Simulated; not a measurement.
In plane-wave PAW PBEsol, Pt in the fcc (Cu type) structure (Fm-3m) relaxes to a = 3.918 Å. Pt has 12 nearest neighbours from 2.77 Å (cuboctahedral).

Electronic character: metallic (no gap).

Measured, for comparison: a (Å) 3.913 [static lattice; 0 K; as given in Daniel Mejia-Rodriguez, S. B. Trickey, Physical review. B. (2018), arXiv:1807.09216] against 3.918. The calculation is for a static lattice.

The PBEsol relaxation kept the symmetry of its start. The run is not spin-polarised. Spin–orbit coupling is left out wherever it is not named.

Potentials: the earlier of the program's two PAW sets. The files were generated under PBE; for other functionals the program regenerates the frozen cores, and for LDA and PBEsol the local potential too.
